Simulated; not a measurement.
# CH₃Al (singlet): PBE, BLYP, revPBE over a scan of the distance Al1–H3, cc-pVDZ, part 2 of 3

Gaussian basis; cc-pVDZ, all electrons in the functionals. The steps go on from the part before.

## Step 16: BLYP, 1.698 Å

File in.yaml:

```yaml
crystal:
  periodic: [false, false, false]
  atoms:
    - {symbol: Al, position_ang: [0.000000, -0.002502, 0.564212]}
    - {symbol: C, position_ang: [0.000000, -0.002502, -1.280835]}
    - {symbol: H, position_ang: [0.000000, 1.534290, 1.286343]}
    - {symbol: H, position_ang: [0.000000, -1.434978, 1.237326]}
    - {symbol: H, position_ang: [0.000000, -0.002502, -2.364524]}
basis:
  gaussian: {orbitals: cc-pVDZ}
magnetization: {spin_polarized: true, initial_magnetization: 0}
hamiltonian: {xc: {name: BLYP}}
```

Started as:

```bash
$ dft run in.yaml --threads 1 --pin off --events-out ev --progress --plain --max-ram 2393MiB
```

The log of the run (excerpt; [...] marks lines left out):

```text
Functional definition: BLYP
  name "BLYP"
  cite "Becke, Phys. Rev. A 38, 3098 (1988) doi:10.1103/PhysRevA.38.3098"
  cite "Lee, Yang & Parr, Phys. Rev. B 37, 785 (1988) doi:10.1103/PhysRevB.37.785"
[...]
607 factors; their error is unknown
[...]
mean field -7677.73872122 eV, -282.1516938466 hartree, gradient 9.4e-6 eV, S^2 0.885663; 9 other end points of the search recorded, 0 dependent functions left out
reference -7677.73901859 eV, -282.1517047749 hartree; 11, 11 occupied and 36, 36 virtual orbitals, 607 factors
Total energy: -7677.73901859 eV, -282.1517047749 hartree
```

Run time: 6.5 s. Hardware: 1 thread of Arm Neoverse V1, shared host.

From the report: ⟨S²⟩ of the determinant 0.886 (pure singlet: 0.00). The determinant is far from a pure spin state, so its energy mixes those of several spin states (harmless only where they are near-degenerate, as at dissociation).

From 1.583 Å: +5.1 kJ/mol.

## Step 17: BLYP, 1.906 Å

File in.yaml:

```yaml
crystal:
  periodic: [false, false, false]
  atoms:
    - {symbol: Al, position_ang: [0.000000, -0.007019, 0.562090]}
    - {symbol: C, position_ang: [0.000000, -0.007019, -1.282957]}
    - {symbol: H, position_ang: [0.000000, 1.718026, 1.372680]}
    - {symbol: H, position_ang: [0.000000, -1.439495, 1.235204]}
    - {symbol: H, position_ang: [0.000000, -0.007019, -2.366646]}
basis:
  gaussian: {orbitals: cc-pVDZ}
magnetization: {spin_polarized: true, initial_magnetization: 0}
hamiltonian: {xc: {name: BLYP}}
```

Same command.

The log of the run (excerpt; [...] marks lines left out):

```text
Functional definition: BLYP
  name "BLYP"
  cite "Becke, Phys. Rev. A 38, 3098 (1988) doi:10.1103/PhysRevA.38.3098"
  cite "Lee, Yang & Parr, Phys. Rev. B 37, 785 (1988) doi:10.1103/PhysRevB.37.785"
[...]
607 factors; their error is unknown
[...]
mean field -7677.39644811 eV, -282.1391155420 hartree, gradient 8.9e-6 eV, S^2 0.887387; 9 other end points of the search recorded, 0 dependent functions left out
reference -7677.39674987 eV, -282.1391266312 hartree; 11, 11 occupied and 36, 36 virtual orbitals, 607 factors
Total energy: -7677.39674987 eV, -282.1391266312 hartree
```

Wall time 7.5 s (1 thread of Arm Neoverse V1, shared host).

From the report: ⟨S²⟩ of the determinant 0.887 (pure singlet: 0.00). The determinant is far from a pure spin state, so its energy mixes those of several spin states (harmless only where they are near-degenerate, as at dissociation).

From 1.583 Å: +38.1 kJ/mol.

## Step 18: BLYP, 2.231 Å

File in.yaml:

```yaml
crystal:
  periodic: [false, false, false]
  atoms:
    - {symbol: Al, position_ang: [0.000000, -0.014075, 0.558774]}
    - {symbol: C, position_ang: [0.000000, -0.014075, -1.286273]}
    - {symbol: H, position_ang: [0.000000, 2.005114, 1.507582]}
    - {symbol: H, position_ang: [0.000000, -1.446551, 1.231888]}
    - {symbol: H, position_ang: [0.000000, -0.014075, -2.369962]}
basis:
  gaussian: {orbitals: cc-pVDZ}
magnetization: {spin_polarized: true, initial_magnetization: 0}
hamiltonian: {xc: {name: BLYP}}
```

Launched as before.

The log of the run (excerpt; [...] marks lines left out):

```text
Functional definition: BLYP
  name "BLYP"
  cite "Becke, Phys. Rev. A 38, 3098 (1988) doi:10.1103/PhysRevA.38.3098"
  cite "Lee, Yang & Parr, Phys. Rev. B 37, 785 (1988) doi:10.1103/PhysRevB.37.785"
[...]
607 factors; their error is unknown
[...]
mean field -7676.62902972 eV, -282.1109134362 hartree, gradient 4.2e-6 eV, S^2 0.888893; 11 other end points of the search recorded, 0 dependent functions left out
reference -7676.62933621 eV, -282.1109246995 hartree; 11, 11 occupied and 36, 36 virtual orbitals, 607 factors
Total energy: -7676.62933621 eV, -282.1109246995 hartree
```

It took 10 s on 1 thread of Arm Neoverse V1, shared host.

From the report: ⟨S²⟩ of the determinant 0.889 (pure singlet: 0.00). The determinant is far from a pure spin state, so its energy mixes those of several spin states (harmless only where they are near-degenerate, as at dissociation).

From 1.583 Å: +112.2 kJ/mol.

## Step 19: BLYP, 2.513 Å

File in.yaml:

```yaml
crystal:
  periodic: [false, false, false]
  atoms:
    - {symbol: Al, position_ang: [0.000000, -0.020198, 0.555897]}
    - {symbol: C, position_ang: [0.000000, -0.020198, -1.289150]}
    - {symbol: H, position_ang: [0.000000, 2.254219, 1.624635]}
    - {symbol: H, position_ang: [0.000000, -1.452674, 1.229011]}
    - {symbol: H, position_ang: [0.000000, -0.020198, -2.372839]}
basis:
  gaussian: {orbitals: cc-pVDZ}
magnetization: {spin_polarized: true, initial_magnetization: 0}
hamiltonian: {xc: {name: BLYP}}
```

Launched as before.

The log of the run (excerpt; [...] marks lines left out):

```text
Functional definition: BLYP
  name "BLYP"
  cite "Becke, Phys. Rev. A 38, 3098 (1988) doi:10.1103/PhysRevA.38.3098"
  cite "Lee, Yang & Parr, Phys. Rev. B 37, 785 (1988) doi:10.1103/PhysRevB.37.785"
[...]
607 factors; their error is unknown
[...]
mean field -7675.96975315 eV, -282.0866854692 hartree, gradient 2.5e-6 eV, S^2 0.889179; 6 other end points of the search recorded, 0 dependent functions left out
reference -7675.97006612 eV, -282.0866969705 hartree; 11, 11 occupied and 36, 36 virtual orbitals, 607 factors
Total energy: -7675.97006612 eV, -282.0866969705 hartree
```

Run time: 13 s. Hardware: 1 thread of Arm Neoverse V1, shared host.

From the report: ⟨S²⟩ of the determinant 0.889 (pure singlet: 0.00). The determinant is far from a pure spin state, so its energy mixes those of several spin states (harmless only where they are near-degenerate, as at dissociation).

From 1.583 Å: +175.8 kJ/mol.

## Step 20: BLYP, 2.911 Å

File in.yaml:

```yaml
crystal:
  periodic: [false, false, false]
  atoms:
    - {symbol: Al, position_ang: [0.000000, -0.028839, 0.551837]}
    - {symbol: C, position_ang: [0.000000, -0.028839, -1.293210]}
    - {symbol: H, position_ang: [0.000000, 2.605791, 1.789837]}
    - {symbol: H, position_ang: [0.000000, -1.461315, 1.224951]}
    - {symbol: H, position_ang: [0.000000, -0.028839, -2.376899]}
basis:
  gaussian: {orbitals: cc-pVDZ}
magnetization: {spin_polarized: true, initial_magnetization: 0}
hamiltonian: {xc: {name: BLYP}}
```

Same command.

The log of the run (excerpt; [...] marks lines left out):

```text
Functional definition: BLYP
  name "BLYP"
  cite "Becke, Phys. Rev. A 38, 3098 (1988) doi:10.1103/PhysRevA.38.3098"
  cite "Lee, Yang & Parr, Phys. Rev. B 37, 785 (1988) doi:10.1103/PhysRevB.37.785"
[...]
607 factors; their error is unknown
[...]
mean field -7675.27757281 eV, -282.0612483106 hartree, gradient 7.1e-6 eV, S^2 1.142206; 10 other end points of the search recorded, 0 dependent functions left out
reference -7675.27790300 eV, -282.0612604450 hartree; 11, 11 occupied and 36, 36 virtual orbitals, 607 factors
Total energy: -7675.27790300 eV, -282.0612604450 hartree
```

Wall time 11 s (1 thread of Arm Neoverse V1, shared host).

From the report: ⟨S²⟩ of the determinant 1.142 (pure singlet: 0.00). The determinant is far from a pure spin state, so its energy mixes those of several spin states (harmless only where they are near-degenerate, as at dissociation).

From 1.583 Å: +242.6 kJ/mol.

## Step 21: BLYP, 3.444 Å

File in.yaml:

```yaml
crystal:
  periodic: [false, false, false]
  atoms:
    - {symbol: Al, position_ang: [0.000000, -0.040411, 0.546399]}
    - {symbol: C, position_ang: [0.000000, -0.040411, -1.298648]}
    - {symbol: H, position_ang: [0.000000, 3.076616, 2.011075]}
    - {symbol: H, position_ang: [0.000000, -1.472887, 1.219513]}
    - {symbol: H, position_ang: [0.000000, -0.040411, -2.382337]}
basis:
  gaussian: {orbitals: cc-pVDZ}
magnetization: {spin_polarized: true, initial_magnetization: 0}
hamiltonian: {xc: {name: BLYP}}
```

Launched as before.

The log of the run (excerpt; [...] marks lines left out):

```text
Functional definition: BLYP
  name "BLYP"
  cite "Becke, Phys. Rev. A 38, 3098 (1988) doi:10.1103/PhysRevA.38.3098"
  cite "Lee, Yang & Parr, Phys. Rev. B 37, 785 (1988) doi:10.1103/PhysRevB.37.785"
[...]
607 factors; their error is unknown
[...]
mean field -7674.90167754 eV, -282.0474344144 hartree, gradient 6.3e-6 eV, S^2 1.176898; 12 other end points of the search recorded, 0 dependent functions left out
reference -7674.90201765 eV, -282.0474469131 hartree; 11, 11 occupied and 36, 36 virtual orbitals, 607 factors
Total energy: -7674.90201765 eV, -282.0474469131 hartree
```

It took 11 s on 1 thread of Arm Neoverse V1, shared host.

From the report: ⟨S²⟩ of the determinant 1.177 (pure singlet: 0.00). The determinant is far from a pure spin state, so its energy mixes those of several spin states (harmless only where they are near-degenerate, as at dissociation).

From 1.583 Å: +278.8 kJ/mol.

## Step 22: BLYP, 4.240 Å

File in.yaml:

```yaml
crystal:
  periodic: [false, false, false]
  atoms:
    - {symbol: Al, position_ang: [0.000000, -0.057694, 0.538278]}
    - {symbol: C, position_ang: [0.000000, -0.057694, -1.306769]}
    - {symbol: H, position_ang: [0.000000, 3.779761, 2.341480]}
    - {symbol: H, position_ang: [0.000000, -1.490170, 1.211392]}
    - {symbol: H, position_ang: [0.000000, -0.057694, -2.390458]}
basis:
  gaussian: {orbitals: cc-pVDZ}
magnetization: {spin_polarized: true, initial_magnetization: 0}
hamiltonian: {xc: {name: BLYP}}
```

The command is unchanged.

The log of the run (excerpt; [...] marks lines left out):

```text
Functional definition: BLYP
  name "BLYP"
  cite "Becke, Phys. Rev. A 38, 3098 (1988) doi:10.1103/PhysRevA.38.3098"
  cite "Lee, Yang & Parr, Phys. Rev. B 37, 785 (1988) doi:10.1103/PhysRevB.37.785"
[...]
607 factors; their error is unknown
[...]
mean field -7674.86239445 eV, -282.0459907874 hartree, gradient 2.4e-5 eV, S^2 1.322889; 12 other end points of the search recorded, 0 dependent functions left out
reference -7674.86275292 eV, -282.0460039612 hartree; 11, 11 occupied and 36, 36 virtual orbitals, 607 factors
Total energy: -7674.86275292 eV, -282.0460039612 hartree
```

Wall time 11 s (1 thread of Arm Neoverse V1, shared host).

From the report: ⟨S²⟩ of the determinant 1.323 (pure singlet: 0.00). The determinant is far from a pure spin state, so its energy mixes those of several spin states (harmless only where they are near-degenerate, as at dissociation).

From 1.583 Å: +282.6 kJ/mol.

## Step 23: BLYP, 5.477 Å

File in.yaml:

```yaml
crystal:
  periodic: [false, false, false]
  atoms:
    - {symbol: Al, position_ang: [0.000000, -0.084552, 0.525658]}
    - {symbol: C, position_ang: [0.000000, -0.084552, -1.319389]}
    - {symbol: H, position_ang: [0.000000, 4.872463, 2.854935]}
    - {symbol: H, position_ang: [0.000000, -1.517028, 1.198772]}
    - {symbol: H, position_ang: [0.000000, -0.084552, -2.403078]}
basis:
  gaussian: {orbitals: cc-pVDZ}
magnetization: {spin_polarized: true, initial_magnetization: 0}
hamiltonian: {xc: {name: BLYP}}
```

The command is unchanged.

The log of the run (excerpt; [...] marks lines left out):

```text
Functional definition: BLYP
  name "BLYP"
  cite "Becke, Phys. Rev. A 38, 3098 (1988) doi:10.1103/PhysRevA.38.3098"
  cite "Lee, Yang & Parr, Phys. Rev. B 37, 785 (1988) doi:10.1103/PhysRevB.37.785"
[...]
607 factors; their error is unknown
[...]
mean field -7674.87459833 eV, -282.0464392716 hartree, gradient 2.2e-5 eV, S^2 1.348472; 13 other end points of the search recorded, 0 dependent functions left out
reference -7674.87500181 eV, -282.0464540995 hartree; 11, 11 occupied and 36, 36 virtual orbitals, 607 factors
Total energy: -7674.87500181 eV, -282.0464540995 hartree
```

Run time: 10 s. Hardware: 1 thread of Arm Neoverse V1, shared host.

From the report: ⟨S²⟩ of the determinant 1.348 (pure singlet: 0.00). The determinant is far from a pure spin state, so its energy mixes those of several spin states (harmless only where they are near-degenerate, as at dissociation).

From 1.583 Å: +281.4 kJ/mol.

## Step 24: revPBE, 1.282 Å

File in.yaml:

```yaml
crystal:
  periodic: [false, false, false]
  atoms:
    - {symbol: Al, position_ang: [0.000000, 0.006530, 0.568456]}
    - {symbol: C, position_ang: [0.000000, 0.006530, -1.276591]}
    - {symbol: H, position_ang: [0.000000, 1.166817, 1.113670]}
    - {symbol: H, position_ang: [0.000000, -1.425946, 1.241570]}
    - {symbol: H, position_ang: [0.000000, 0.006530, -2.360280]}
basis:
  gaussian: {orbitals: cc-pVDZ}
magnetization: {spin_polarized: true, initial_magnetization: 0}
hamiltonian: {xc: {name: revPBE}}
```

Launched as before.

The log of the run (excerpt; [...] marks lines left out):

```text
Functional definition: revPBE
  name "revPBE"
  cite "Zhang & Yang, Phys. Rev. Lett. 80, 890 (1998) doi:10.1103/PhysRevLett.80.890"
  cite "Perdew, Burke & Ernzerhof, Phys. Rev. Lett. 77, 3865 (1996) doi:10.1103/PhysRevLett.77.3865"
[...]
607 factors; their error is unknown
[...]
mean field -7675.62619308 eV, -282.0740598695 hartree, gradient 2.6e-6 eV, S^2 0.906509; 6 other end points of the search recorded, 0 dependent functions left out
reference -7675.62624069 eV, -282.0740616190 hartree; 11, 11 occupied and 36, 36 virtual orbitals, 607 factors
Total energy: -7675.62624069 eV, -282.0740616190 hartree
```

It took 6 s on 1 thread of Arm Neoverse V1, shared host.

From the report: ⟨S²⟩ of the determinant 0.907 (pure singlet: 0.00). The determinant is far from a pure spin state, so its energy mixes those of several spin states (harmless only where they are near-degenerate, as at dissociation).

## Step 25: revPBE, 1.397 Å

File in.yaml:

```yaml
crystal:
  periodic: [false, false, false]
  atoms:
    - {symbol: Al, position_ang: [0.000000, 0.004033, 0.567283]}
    - {symbol: C, position_ang: [0.000000, 0.004033, -1.277764]}
    - {symbol: H, position_ang: [0.000000, 1.268402, 1.161404]}
    - {symbol: H, position_ang: [0.000000, -1.428443, 1.240397]}
    - {symbol: H, position_ang: [0.000000, 0.004033, -2.361453]}
basis:
  gaussian: {orbitals: cc-pVDZ}
magnetization: {spin_polarized: true, initial_magnetization: 0}
hamiltonian: {xc: {name: revPBE}}
```

Same command.

The log of the run (excerpt; [...] marks lines left out):

```text
Functional definition: revPBE
  name "revPBE"
  cite "Zhang & Yang, Phys. Rev. Lett. 80, 890 (1998) doi:10.1103/PhysRevLett.80.890"
  cite "Perdew, Burke & Ernzerhof, Phys. Rev. Lett. 77, 3865 (1996) doi:10.1103/PhysRevLett.77.3865"
[...]
607 factors; their error is unknown
[...]
mean field -7676.27920869 eV, -282.0980577505 hartree, gradient 3.2e-6 eV, S^2 0.907321; 6 other end points of the search recorded, 0 dependent functions left out
reference -7676.27925606 eV, -282.0980594911 hartree; 11, 11 occupied and 36, 36 virtual orbitals, 607 factors
Total energy: -7676.27925606 eV, -282.0980594911 hartree
```

It took 6 s on 1 thread of Arm Neoverse V1, shared host.

From the report: ⟨S²⟩ of the determinant 0.907 (pure singlet: 0.00). The determinant is far from a pure spin state, so its energy mixes those of several spin states (harmless only where they are near-degenerate, as at dissociation).

## Step 26: revPBE, 1.583 Å

File in.yaml:

```yaml
crystal:
  periodic: [false, false, false]
  atoms:
    - {symbol: Al, position_ang: [0.000000, 0.000000, 0.565388]}
    - {symbol: C, position_ang: [0.000000, 0.000000, -1.279659]}
    - {symbol: H, position_ang: [0.000000, 1.432477, 1.238502]}
    - {symbol: H, position_ang: [0.000000, -1.432476, 1.238502]}
    - {symbol: H, position_ang: [0.000000, 0.000000, -2.363348]}
basis:
  gaussian: {orbitals: cc-pVDZ}
magnetization: {spin_polarized: true, initial_magnetization: 0}
hamiltonian: {xc: {name: revPBE}}
```

Launched as before.

The log of the run (excerpt; [...] marks lines left out):

```text
Functional definition: revPBE
  name "revPBE"
  cite "Zhang & Yang, Phys. Rev. Lett. 80, 890 (1998) doi:10.1103/PhysRevLett.80.890"
  cite "Perdew, Burke & Ernzerhof, Phys. Rev. Lett. 77, 3865 (1996) doi:10.1103/PhysRevLett.77.3865"
[...]
607 factors; their error is unknown
[...]
mean field -7676.63092734 eV, -282.1109831724 hartree, gradient 1.0e-5 eV, S^2 0.908839; 6 other end points of the search recorded, 0 dependent functions left out
reference -7676.63097444 eV, -282.1109849032 hartree; 11, 11 occupied and 36, 36 virtual orbitals, 607 factors
Total energy: -7676.63097444 eV, -282.1109849032 hartree
```

It took 6.5 s on 1 thread of Arm Neoverse V1, shared host.

From the report: ⟨S²⟩ of the determinant 0.909 (pure singlet: 0.00). The determinant is far from a pure spin state, so its energy mixes those of several spin states (harmless only where they are near-degenerate, as at dissociation).

## Step 27: revPBE, 1.698 Å

File in.yaml:

```yaml
crystal:
  periodic: [false, false, false]
  atoms:
    - {symbol: Al, position_ang: [0.000000, -0.002502, 0.564212]}
    - {symbol: C, position_ang: [0.000000, -0.002502, -1.280835]}
    - {symbol: H, position_ang: [0.000000, 1.534290, 1.286343]}
    - {symbol: H, position_ang: [0.000000, -1.434978, 1.237326]}
    - {symbol: H, position_ang: [0.000000, -0.002502, -2.364524]}
basis:
  gaussian: {orbitals: cc-pVDZ}
magnetization: {spin_polarized: true, initial_magnetization: 0}
hamiltonian: {xc: {name: revPBE}}
```

The command is unchanged.

The log of the run (excerpt; [...] marks lines left out):

```text
Functional definition: revPBE
  name "revPBE"
  cite "Zhang & Yang, Phys. Rev. Lett. 80, 890 (1998) doi:10.1103/PhysRevLett.80.890"
  cite "Perdew, Burke & Ernzerhof, Phys. Rev. Lett. 77, 3865 (1996) doi:10.1103/PhysRevLett.77.3865"
[...]
607 factors; their error is unknown
[...]
mean field -7676.59066545 eV, -282.1095035751 hartree, gradient 8.2e-6 eV, S^2 0.909826; 6 other end points of the search recorded, 0 dependent functions left out
reference -7676.59071262 eV, -282.1095053088 hartree; 11, 11 occupied and 36, 36 virtual orbitals, 607 factors
Total energy: -7676.59071262 eV, -282.1095053088 hartree
```

Run time: 6.5 s. Hardware: 1 thread of Arm Neoverse V1, shared host.

From the report: ⟨S²⟩ of the determinant 0.910 (pure singlet: 0.00). The determinant is far from a pure spin state, so its energy mixes those of several spin states (harmless only where they are near-degenerate, as at dissociation).

From 1.583 Å: +3.9 kJ/mol.

## Step 28: revPBE, 1.906 Å

File in.yaml:

```yaml
crystal:
  periodic: [false, false, false]
  atoms:
    - {symbol: Al, position_ang: [0.000000, -0.007019, 0.562090]}
    - {symbol: C, position_ang: [0.000000, -0.007019, -1.282957]}
    - {symbol: H, position_ang: [0.000000, 1.718026, 1.372680]}
    - {symbol: H, position_ang: [0.000000, -1.439495, 1.235204]}
    - {symbol: H, position_ang: [0.000000, -0.007019, -2.366646]}
basis:
  gaussian: {orbitals: cc-pVDZ}
magnetization: {spin_polarized: true, initial_magnetization: 0}
hamiltonian: {xc: {name: revPBE}}
```

Launched as before.

The log of the run (excerpt; [...] marks lines left out):

```text
Functional definition: revPBE
  name "revPBE"
  cite "Zhang & Yang, Phys. Rev. Lett. 80, 890 (1998) doi:10.1103/PhysRevLett.80.890"
  cite "Perdew, Burke & Ernzerhof, Phys. Rev. Lett. 77, 3865 (1996) doi:10.1103/PhysRevLett.77.3865"
[...]
607 factors; their error is unknown
[...]
mean field -7676.26090209 eV, -282.0973849953 hartree, gradient 6.1e-6 eV, S^2 0.911374; 6 other end points of the search recorded, 0 dependent functions left out
reference -7676.26094954 eV, -282.0973867389 hartree; 11, 11 occupied and 36, 36 virtual orbitals, 607 factors
Total energy: -7676.26094954 eV, -282.0973867389 hartree
```

Wall time 7 s (1 thread of Arm Neoverse V1, shared host).

From the report: ⟨S²⟩ of the determinant 0.911 (pure singlet: 0.00). The determinant is far from a pure spin state, so its energy mixes those of several spin states (harmless only where they are near-degenerate, as at dissociation).

From 1.583 Å: +35.7 kJ/mol.

## Step 29: revPBE, 2.231 Å

File in.yaml:

```yaml
crystal:
  periodic: [false, false, false]
  atoms:
    - {symbol: Al, position_ang: [0.000000, -0.014075, 0.558774]}
    - {symbol: C, position_ang: [0.000000, -0.014075, -1.286273]}
    - {symbol: H, position_ang: [0.000000, 2.005114, 1.507582]}
    - {symbol: H, position_ang: [0.000000, -1.446551, 1.231888]}
    - {symbol: H, position_ang: [0.000000, -0.014075, -2.369962]}
basis:
  gaussian: {orbitals: cc-pVDZ}
magnetization: {spin_polarized: true, initial_magnetization: 0}
hamiltonian: {xc: {name: revPBE}}
```

The command is unchanged.

The log of the run (excerpt; [...] marks lines left out):

```text
Functional definition: revPBE
  name "revPBE"
  cite "Zhang & Yang, Phys. Rev. Lett. 80, 890 (1998) doi:10.1103/PhysRevLett.80.890"
  cite "Perdew, Burke & Ernzerhof, Phys. Rev. Lett. 77, 3865 (1996) doi:10.1103/PhysRevLett.77.3865"
[...]
607 factors; their error is unknown
[...]
mean field -7675.49492277 eV, -282.0692357745 hartree, gradient 9.3e-6 eV, S^2 0.912745; 10 other end points of the search recorded, 0 dependent functions left out
reference -7675.49497025 eV, -282.0692375193 hartree; 11, 11 occupied and 36, 36 virtual orbitals, 607 factors
Total energy: -7675.49497025 eV, -282.0692375193 hartree
```

Wall time 9.5 s (1 thread of Arm Neoverse V1, shared host).

From the report: ⟨S²⟩ of the determinant 0.913 (pure singlet: 0.00). The determinant is far from a pure spin state, so its energy mixes those of several spin states (harmless only where they are near-degenerate, as at dissociation).

From 1.583 Å: +109.6 kJ/mol.

(Part 2 of 3 ends here.)
